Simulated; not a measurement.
**LaSi2, first-principles data**

LaSi2:
```yaml
crystal:
  lattice:
    - [-2.11512, 2.11512, 6.90083]
    - [2.11512, -2.11512, 6.90083]
    - [2.11512, 2.11512, -6.90083]
  atoms:
    - { symbol: La, position: [0.50000, 0.50000, 0.00000] }
    - { symbol: La, position: [0.25000, 0.75000, 0.50000] }
    - { symbol: Si, position: [0.83458, 0.33458, 0.50000] }
    - { symbol: Si, position: [0.08458, 0.08458, 0.00000] }
    - { symbol: Si, position: [0.91542, 0.91542, 0.00000] }
    - { symbol: Si, position: [0.66542, 0.16542, 0.50000] }
```

Space group I4_1/amd (No. 141); conventional cell a = 4.2302 Å, b = 4.2302 Å, c = 13.8017 Å, α = 90.00°, β = 90.00°, γ = 90.00°.

Method: plane-wave PAW LDA. Structure relaxed to zero pressure with the same functional. Other levels are named where they apply.

### Cell and energy

```json
{
  "volume_per_atom": "20.58 Å³",
  "density": "5.25 g/cm³",
  "Formation energy from the elements (no fitted shifts)": "-0.72 eV/atom"
}
```

### Electronic structure

```json
{
  "electronic_character": "metallic (no gap)",
  "Density of states at the Fermi level": "0.55 states/eV per atom (mean over ±0.08 eV)"
}
```

### Mechanics

```json
{
  "Bulk modulus (Birch–Murnaghan fit)": "88.6 GPa",
  "Pressure derivative B′": "4.5"
}
```

Measured values beside these (the calculation is for a static lattice, so differences also hold thermal and zero-point effects unless the basis says static lattice):

| quantity | measured | LDA | basis and source |
|---|---|---|---|
| ΔH_f (eV/atom) | -0.59 | -0.72 | room temperature; 298 K; as given in Amanda Wang, Ryan Kingsbury, Matthew McDermott et al., Scientific Reports (2021), doi:10.1038/s41598-021-94550-5 |

The workflow started from a Materials Project entry (that database holds measured and hypothetical structures alike); the Crystallography Open Database files this formula in space group No. 141, but the cells were not matched. Its standing as an ambient phase is unchecked. The cell was relaxed with LDA under the symmetry of its start; its stability against distortions is not shown here. The references are the lowest solids computed at this level, not always the standard phases. Scalar-relativistic: spin–orbit coupling is off unless named, which matters more the heavier the elements.

Potentials: the later of the program's two PAW sets.
